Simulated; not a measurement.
**NaS+ (triplet): correlated methods under varied settings at distance S1–Na2 = 4.577 Å**

What do other methods and options give for NaS+ (triplet) at this geometry, and how long do they take?

Computed with an electronic-structure code, Gaussian basis. Level: the settings change from run to run.

61 further runs of the same task are left out: 46 for a known fault of the program, 12 that didn't finish, 3 set aside as unsound or not needed.

## Step 1: What is computed

The geometry derives from a PBE0/def2-TZVP stationary point (not a proven minimum). One bond is set to the value named and the two fragments are kept rigid.

2 atoms, charge 1, spin multiplicity 3.

Atoms are counted from 1 here; the program's logs count them from 0.

No contacts short enough for the rule that draws bonds.

## Step 2: CCSD on ROHF/def2-SVP

File in.yaml:

```yaml
crystal:
  periodic: [false, false, false]
  atoms:
    - {symbol: S, position_ang: [0.000000, 0.000000, 0.000000]}
    - {symbol: Na, position_ang: [0.000000, 0.000000, 4.577000]}
basis:
  gaussian: {orbitals: def2-SVP}
total_charge: 1
magnetization: {spin_polarized: false, initial_magnetization: 2}
correlation: {method: ccsd, electrons: all, diis_vectors: 1}
scf: {omitted_lower_state_checks: [cluster_reference]}
```

Launch:

```console
dft run in.yaml --threads 1 --pin off --events-out ev --progress --plain --max-ram 2393MiB
```

Standard output, cut to the lines that bear on the results:

```text
Functional definition: HF
  name "HF"
  cite "Fock, Z. Phys. 61, 126 (1930) doi:10.1007/BF01340294"
  parent pbe
[...]
295 factors; integrals over basis functions are off by at most 4.7e-4 eV
[...]
mean field -15210.70346241 eV, -558.9830420586 hartree, gradient 1.3e-6 eV, S^2 2.000000; 9 other end points of the search recorded, 0 dependent functions left out
reference -15210.70346241 eV, -558.9830420586 hartree; 14, 12 occupied and 19, 21 virtual orbitals, 295 factors
second order -2.53473232 eV of doubles, -0.07454566 eV of singles
cycle   1  -2.96698742 eV  change   -3.6e-1 eV  update   3.6e-2
[...]
cycle  14  -3.06633884 eV  change   -2.6e-6 eV  update   2.7e-5
Total energy: -15213.76980126 eV, -559.0957279327 hartree
Checks for a lower state left out: cluster_reference
```

It took 0.78 s on 1 thread of Arm Neoverse V1, shared host.

From the report: correlation -3.0663 eV; T1 0.007; largest double amplitude 0.05.

## Step 3: CCSDT on UHF/STO-3G

File in.yaml:

```yaml
crystal:
  periodic: [false, false, false]
  atoms:
    - {symbol: S, position_ang: [0.000000, 0.000000, 0.000000]}
    - {symbol: Na, position_ang: [0.000000, 0.000000, 4.577000]}
basis:
  gaussian: {orbitals: STO-3G}
total_charge: 1
magnetization: {spin_polarized: true, initial_magnetization: 2}
correlation: {method: ccsdt, electrons: valence}
output: {forces: true}
```

The command is unchanged.

Standard output, cut to the lines that bear on the results:

```text
Functional definition: HF
  name "HF"
  cite "Fock, Z. Phys. 61, 126 (1930) doi:10.1007/BF01340294"
  parent pbe
[...]
259 factors; integrals over basis functions are off by at most 2.3e-7 eV
[...]
mean field -15045.63901822 eV, -552.9170356192 hartree, gradient 9.6e-7 eV, S^2 2.000003; 7 other end points of the search recorded, 0 dependent functions left out
determinant -15045.63901822 eV, -552.9170356192 hartree, with singles and doubles -15046.70337000 eV, -552.9561498258 hartree
determinant -15045.56096271 eV, -552.9141671320 hartree, with singles and doubles -15046.62532637 eV, -552.9532817751 hartree
determinant -15045.63901822 eV, -552.9170356192 hartree, with singles and doubles -15046.70336891 eV, -552.9561497857 hartree
determinant -15045.56096271 eV, -552.9141671320 hartree, with singles and doubles -15046.62532661 eV, -552.9532817839 hartree
6 core orbitals not correlated: weight in the atoms' cores, before any rotation towards them, 1.000 or more for the frozen orbitals, at most 0.000 for the correlated occupied ones
reference -15045.63901822 eV, -552.9170356192 hartree; 8, 6 occupied and 4, 6 virtual orbitals, 259 factors
second order -1.03395695 eV of doubles, -0.00000000 eV of singles
cycle   1  -1.03330360 eV  change    6.5e-4 eV  update   2.8e-2
[...]
cycle  12  -1.10887394 eV  change    1.5e-9 eV  update   3.3e-8
[...]
Total energy: -15046.74789216 eV, -552.9577859850 hartree
Atom 0 at     0.000000     0.000000     0.000000 Å, force     0.000000     0.000000     0.045275 eV/Å
Atom 1 at     0.000000     0.000000     4.577000 Å, force     0.000000    -0.000000    -0.045275 eV/Å
Dipole moment:    -0.000000    -0.000000     2.711602 e Å
```

It took 1.5 s on 1 thread of Arm Neoverse V1, shared host.

From the report: ⟨S²⟩ of the determinant 2.000 (pure triplet: 2.00); correlation -1.1089 eV; T1 0.004; largest double amplitude 0.03.

## Step 4: BCCD on ROHF/cc-pVDZ

File in.yaml:

```yaml
crystal:
  periodic: [false, false, false]
  atoms:
    - {symbol: S, position_ang: [0.000000, 0.000000, 0.000000]}
    - {symbol: Na, position_ang: [0.000000, 0.000000, 4.577000]}
basis:
  gaussian: {orbitals: cc-pVDZ}
total_charge: 1
magnetization: {spin_polarized: false, initial_magnetization: 2}
correlation: {method: bccd, electrons: outside_noble_gas}
```

Launched as before.

Standard output, cut to the lines that bear on the results:

```text
Functional definition: HF
  name "HF"
  cite "Fock, Z. Phys. 61, 126 (1930) doi:10.1007/BF01340294"
  parent pbe
[...]
359 factors; integrals over basis functions are off by at most 5.4e-4 eV
[...]
mean field -15215.79438928 eV, -559.1701301703 hartree, gradient 6.5e-6 eV, S^2 2.000000; 7 other end points of the search recorded, 0 dependent functions left out
[...]
determinant -15215.79438928 eV, -559.1701301703 hartree, with singles and doubles -15218.70221069 eV, -559.2769906360 hartree
determinant -15215.62288691 eV, -559.1638275745 hartree, with singles and doubles -15218.52744326 eV, -559.2705680512 hartree
determinant -15215.79438928 eV, -559.1701301703 hartree, with singles and doubles -15218.70596356 eV, -559.2771285513 hartree
determinant -15215.62288691 eV, -559.1638275745 hartree, with singles and doubles -15218.52882587 eV, -559.2706188615 hartree
10 core orbitals not correlated: weight in the atoms' cores, before any rotation towards them, 1.000 or more for the frozen orbitals, at most 0.000 for the correlated occupied ones
reference -15215.79438928 eV, -559.1701301703 hartree; 4, 2 occupied and 22, 24 virtual orbitals, 359 factors
second order -2.34401128 eV of doubles, -0.07671690 eV of singles
cycle   1  -2.91366581 eV  change   -2.1e-3 eV  update   8.9e-4
[...]
cycle   7  -2.91304009 eV  change    6.6e-7 eV  update   3.2e-6
Total energy: -15218.70742937 eV, -559.2771824191 hartree
```

It took 1.2 s on 1 thread of Arm Neoverse V1, shared host.

From the report: correlation -2.9130 eV; largest double amplitude 0.05.

## Step 5: HF/def2-mTZVP

File in.yaml:

```yaml
crystal:
  periodic: [false, false, false]
  atoms:
    - {symbol: S, position_ang: [0.000000, 0.000000, 0.000000]}
    - {symbol: Na, position_ang: [0.000000, 0.000000, 4.577000]}
basis:
  gaussian: {orbitals: def2-mTZVP, fitting: {mean_field: def2-universal-jkfit}}
total_charge: 1
magnetization: {spin_polarized: true, initial_magnetization: 2}
hamiltonian: {xc: hf}
output: {forces: true, orbitals: {seedname: orbitals}}
```

Launched as before.

Standard output, cut to the lines that bear on the results:

```text
Functional definition: HF
  name "HF"
  cite "Fock, Z. Phys. 61, 126 (1930) doi:10.1007/BF01340294"
  parent pbe
[...]
240 factors; integrals over basis functions are off by at most 3.2e-2 eV
[...]
mean field -15215.91246432 eV, -559.1744693478 hartree, gradient 9.1e-6 eV, S^2 2.007678; 3 other end points of the search recorded, 0 dependent functions left out
[...]
reference -15215.91246432 eV, -559.1744693478 hartree; 14, 12 occupied and 22, 24 virtual orbitals, 240 factors
Total energy: -15215.91246432 eV, -559.1744693478 hartree
Atom 0 at     0.000000     0.000000     0.000000 Å, force     0.000000     0.000000     0.112066 eV/Å
Atom 1 at     0.000000     0.000000     4.577000 Å, force    -0.000000    -0.000000    -0.112066 eV/Å
Dipole moment:     0.000000     0.000000     2.607115 e Å
```

Run time: 0.27 s. Hardware: 1 thread of Arm Neoverse V1, shared host.

From the report: ⟨S²⟩ of the determinant 2.008 (pure triplet: 2.00).

## Step 6: NEVPT2(2,7)/cc-pVDZ

File in.yaml:

```yaml
crystal:
  periodic: [false, false, false]
  atoms:
    - {symbol: S, position_ang: [0.000000, 0.000000, 0.000000]}
    - {symbol: Na, position_ang: [0.000000, 0.000000, 4.577000]}
basis:
  gaussian: {orbitals: cc-pVDZ}
total_charge: 1
magnetization: {spin_polarized: false, initial_magnetization: 2}
correlation: {method: sc_nevpt2, electrons: all, active_space: {window: {electrons: 2, orbitals: 7}, states: [{multiplicity: 3, weights: [0.5, 0.5]}], root: 1}}
scf: {lower_state_search: off}
output: {forces: true}
```

Launched as before.

Standard output, cut to the lines that bear on the results:

```text
Functional definition: HF
  name "HF"
  cite "Fock, Z. Phys. 61, 126 (1930) doi:10.1007/BF01340294"
  parent pbe
[...]
642 factors; integrals over basis functions are off by at most 2.4e-7 eV
[...]
mean field -15215.79439187 eV, -559.1701302654 hartree, gradient 4.9e-6 eV, S^2 2.000000; 0 other end points of the search recorded, 0 dependent functions left out
reference -15215.79439187 eV, -559.1701302654 hartree; 14, 12 occupied and 22, 24 virtual orbitals, 642 factors
state -15215.80402871 eV, -559.1704844126 hartree
state -15208.42637876 eV, -558.8993607779 hartree
state -15215.80402871 eV, -559.1704844126 hartree; corrected -15218.41224810 eV, -559.2663347075 hartree
state -15208.42637876 eV, -558.8993607779 hartree; corrected -15210.82767032 eV, -558.9876066149 hartree
[...]
Total energy: -15210.82767032 eV, -558.9876066149 hartree
Atom 0 at     0.000000     0.000000     0.000000 Å, force     0.000000    -0.000000     0.011961 eV/Å
Atom 1 at     0.000000     0.000000     4.577000 Å, force    -0.000000     0.000000    -0.011961 eV/Å
Dipole moment:    -0.000000    -0.000000    -0.919396 e Å
Checks for a lower state left out: stability, starts, cluster_reference, orbital_swaps, neighbouring_geometries, increment
```

Wall time 1.8 s (1 thread of Arm Neoverse V1, shared host).

From the report: 25 determinants; active occupations (of the averaged states) 1.00, 0.50, 0.50, 0.00, 0.00, 0.00, 0.00.

## Step 7: CASSCF(2,7)/cc-pVDZ

File in.yaml:

```yaml
crystal:
  periodic: [false, false, false]
  atoms:
    - {symbol: S, position_ang: [0.000000, 0.000000, 0.000000]}
    - {symbol: Na, position_ang: [0.000000, 0.000000, 4.577000]}
basis:
  gaussian: {orbitals: cc-pVDZ, point_charges: [{charge: -0.50, position_ang: [4.698, 0.911, -0.874]}]}
total_charge: 1
magnetization: {spin_polarized: false, initial_magnetization: 2}
correlation: {active_space: {window: {electrons: 2, orbitals: 7}, states: [{multiplicity: 3, weights: [1, 0.5, 0.5]}], root: 2}}
scf: {lower_state_search: full}
```

Launched as before.

Standard output, cut to the lines that bear on the results:

```text
Functional definition: HF
  name "HF"
  cite "Fock, Z. Phys. 61, 126 (1930) doi:10.1007/BF01340294"
  parent pbe
[...]
642 factors; integrals over basis functions are off by at most 2.4e-7 eV
[...]
mean field -15216.81893983 eV, -559.2077817083 hartree, gradient 4.5e-6 eV, S^2 2.000000; 13 other end points of the search recorded, 0 dependent functions left out
reference -15216.81893983 eV, -559.2077817083 hartree; 14, 12 occupied and 22, 24 virtual orbitals, 642 factors
state -15216.82350342 eV, -559.2079494173 hartree
state -15209.87585305 eV, -558.9526279755 hartree
state -15209.83132694 eV, -558.9509916710 hartree
Total energy: -15209.83132694 eV, -558.9509916710 hartree
```

Wall time 2.2 s (1 thread of Arm Neoverse V1, shared host).

From the report: 49 determinants; active occupations (of the averaged states) 0.75, 0.75, 0.50, 0.00, 0.00, 0.00, 0.00.

## Step 8: CISD/cc-pVDZ

File in.yaml:

```yaml
crystal:
  periodic: [false, false, false]
  atoms:
    - {symbol: S, position_ang: [0.000000, 0.000000, 0.000000]}
    - {symbol: Na, position_ang: [0.000000, 0.000000, 4.577000]}
basis:
  gaussian: {orbitals: cc-pVDZ}
total_charge: 1
magnetization: {spin_polarized: false, initial_magnetization: 2}
correlation: {active_space: {ras: {orbitals: [6, 2, 22], electrons: 14, max_holes: 2, max_particles: 2}, fixed_orbitals: true}}
scf: {lower_state_search: off}
```

Same command.

Standard output:

```text
Functional definition: HF
  name "HF"
  cite "Fock, Z. Phys. 61, 126 (1930) doi:10.1007/BF01340294"
  parent pbe
  exchange = exact_x
  correlation = 0
these checks for a lower state are left out or cut short: stability, starts, cluster_reference, orbital_swaps, neighbouring_geometries, increment
359 factors; integrals over basis functions are off by at most 5.4e-4 eV
mean field evaluation 1: about -15215.3516 eV, gradient 1.1e1 eV
mean field evaluation 2: about -15215.3665 eV, gradient 1.1e1 eV
mean field evaluation 4: about -15215.7927 eV, gradient 5.1e-1 eV
mean field evaluation 8: about -15215.7944 eV, gradient 2.8e-3 eV
mean field -15215.79438928 eV, -559.1701301703 hartree, gradient 6.5e-6 eV, S^2 2.000000; 0 other end points of the search recorded, 0 dependent functions left out
reference -15215.79438928 eV, -559.1701301703 hartree; 14, 12 occupied and 22, 24 virtual orbitals, 359 factors
state -15218.66039659 eV, -559.2754539960 hartree
Total energy: -15218.66039659 eV, -559.2754539960 hartree
Checks for a lower state left out: stability, starts, cluster_reference, orbital_swaps, neighbouring_geometries, increment
```

Wall time 3 s (1 thread of Arm Neoverse V1, shared host).

From the report: 38,718 determinants.

## Step 9: CASSCF(2,3)/cc-pVDZ

File in.yaml:

```yaml
crystal:
  periodic: [false, false, false]
  atoms:
    - {symbol: S, position_ang: [0.000000, 0.000000, 0.000000]}
    - {symbol: Na, position_ang: [0.000000, 0.000000, 4.577000]}
basis:
  gaussian: {orbitals: cc-pVDZ}
total_charge: 1
magnetization: {spin_polarized: false, initial_magnetization: 2}
correlation: {active_space: {window: {electrons: 2, orbitals: 3}}}
accuracy: high
output: {forces: true}
```

Same command.

Standard output, cut to the lines that bear on the results:

```text
Functional definition: HF
  name "HF"
  cite "Fock, Z. Phys. 61, 126 (1930) doi:10.1007/BF01340294"
  parent pbe
[...]
662 factors; integrals over basis functions are off by at most 3.4e-9 eV
[...]
mean field -15215.79439190 eV, -559.1701302665 hartree, gradient 2.1e-8 eV, S^2 2.000000; 7 other end points of the search recorded, 0 dependent functions left out
reference -15215.79439190 eV, -559.1701302665 hartree; 14, 12 occupied and 22, 24 virtual orbitals, 662 factors
state -15215.79439190 eV, -559.1701302665 hartree
[...]
Total energy: -15215.79439190 eV, -559.1701302665 hartree
Atom 0 at     0.000000     0.000000     0.000000 Å, force    -0.000000     0.000000     0.133044 eV/Å
Atom 1 at     0.000000     0.000000     4.577000 Å, force     0.000000    -0.000000    -0.133044 eV/Å
Dipole moment:    -0.000000     0.000000     2.580693 e Å
```

It took 1.3 s on 1 thread of Arm Neoverse V1, shared host.

From the report: 9 determinants; active occupations 1.00, 1.00, 0.00. With so small a space the active step adds no correlation: the energy is the mean field's.

## Step 10: CASCI(4,3)/6-31G

File in.yaml:

```yaml
crystal:
  periodic: [false, false, false]
  atoms:
    - {symbol: S, position_ang: [0.000000, 0.000000, 0.000000]}
    - {symbol: Na, position_ang: [0.000000, 0.000000, 4.577000]}
basis:
  gaussian: {orbitals: 6-31G}
total_charge: 1
magnetization: {spin_polarized: false, initial_magnetization: 2}
correlation: {active_space: {window: {electrons: 4, orbitals: 3}, fixed_orbitals: true}}
output: {forces: true}
```

Same command.

Standard output, cut to the lines that bear on the results:

```text
Functional definition: HF
  name "HF"
  cite "Fock, Z. Phys. 61, 126 (1930) doi:10.1007/BF01340294"
  parent pbe
[...]
272 factors; integrals over basis functions are off by at most 2.9e-4 eV
[...]
mean field -15214.84527679 eV, -559.1352509296 hartree, gradient 2.4e-6 eV, S^2 2.000000; 7 other end points of the search recorded, 0 dependent functions left out
reference -15214.84527679 eV, -559.1352509296 hartree; 14, 12 occupied and 12, 14 virtual orbitals, 272 factors
state -15214.84527679 eV, -559.1352509296 hartree
[...]
Total energy: -15214.84527679 eV, -559.1352509296 hartree
Atom 0 at     0.000000     0.000000     0.000000 Å, force     0.000000     0.000000     0.102587 eV/Å
Atom 1 at     0.000000     0.000000     4.577000 Å, force    -0.000000     0.000000    -0.102587 eV/Å
Dipole moment:     0.000000    -0.000000     2.633502 e Å
```

Run time: 0.33 s. Hardware: 1 thread of Arm Neoverse V1, shared host.

From the report: 2 determinants; active occupations 2.00, 1.00, 1.00. With so small a space the active step adds no correlation: the energy is the mean field's.

## Step 11: All runs side by side

Where basis and cores are those of an earlier FCI/cc-pVDZ run (-15218.7529 eV), and the state is the same kind, the miss against it is given.

```
                                                                    level         correlated  functions  energy (eV)  from FCI (meV)    time
                                                    CCSD on ROHF/def2-SVP                all         33  -15213.7698                  0.78 s
                                                      CCSDT on UHF/STO-3G            valence         18  -15046.7479                   1.5 s
                                                     BCCD on ROHF/cc-pVDZ  outside noble gas         36  -15218.7074            45.5   1.2 s
                                                            HF/def2-mTZVP                            36  -15215.9125                  0.27 s
                       NEVPT2(2,7)/cc-pVDZ (excited root 1 of an average)                all         36  -15210.8277                   1.8 s
CASSCF(2,7)/cc-pVDZ (excited root 2 of an average, beside a point charge)                            36  -15209.8313                   2.2 s
                                                             CISD/cc-pVDZ            valence         36  -15218.6604                     3 s
                                                      CASSCF(2,3)/cc-pVDZ                            36  -15215.7944          2958.5   1.3 s
                                                         CASCI(4,3)/6-31G                            26  -15214.8453                  0.33 s
```

## Step 12: Results

```
quantity                  value
    runs                      9
quickest  HF/def2-mTZVP, 0.27 s
 slowest      CISD/cc-pVDZ, 3 s
```

**Reading.** Total energies in different bases, with other cores or another treatment of relativity can't be set against each other. CISD/cc-pVDZ took 11 times as long as HF/def2-mTZVP; the jobs differ in more than the method. Hartree-Fock, CASSCF and CASCI lack dynamic correlation by design.
